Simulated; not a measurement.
Cs:
```
Cs
1.0
   -2.87936     2.87936     2.87936
    2.87936    -2.87936     2.87936
    2.87936     2.87936    -2.87936
Cs
1
Cartesian
  0.00000   0.00000   0.00000
```

Relaxed with LDA.

**Question.** List the phonon frequencies at the special points (DFPT on a 3×3×3 q-mesh, Fourier-interpolated; plane-wave PAW LDA).

**Answer.** In cm⁻¹.

```json
[
 {"q": "Γ", "frequencies": "0 0 0"},
 {"q": "H", "frequencies": "37 37 37"},
 {"q": "N", "frequencies": "8 24 41"},
 {"q": "P", "frequencies": "30 30 30"}
]
```

Space group Im-3m (bcc (W type)). Symmetry was held in the LDA relaxation. The volume lies 13 % below the measured one (static lattice; 0 K; as given in Gábor I. Csonka, John P. Perdew, Adrienn Ruzsinszky et al., Physical Review B (2009), arXiv:0903.4037). As this level gives no gap, phonon frequencies hold no LO–TO term and depend on the k-mesh and smearing (Fermi–Dirac, 0.1 eV here). Scalar-relativistic: spin–orbit coupling is off unless named, which matters more the heavier the elements.

Potentials: the earlier of the program's two PAW sets. The files were generated under PBE; for other functionals the program regenerates the frozen cores, and for LDA and PBEsol the local potential too.
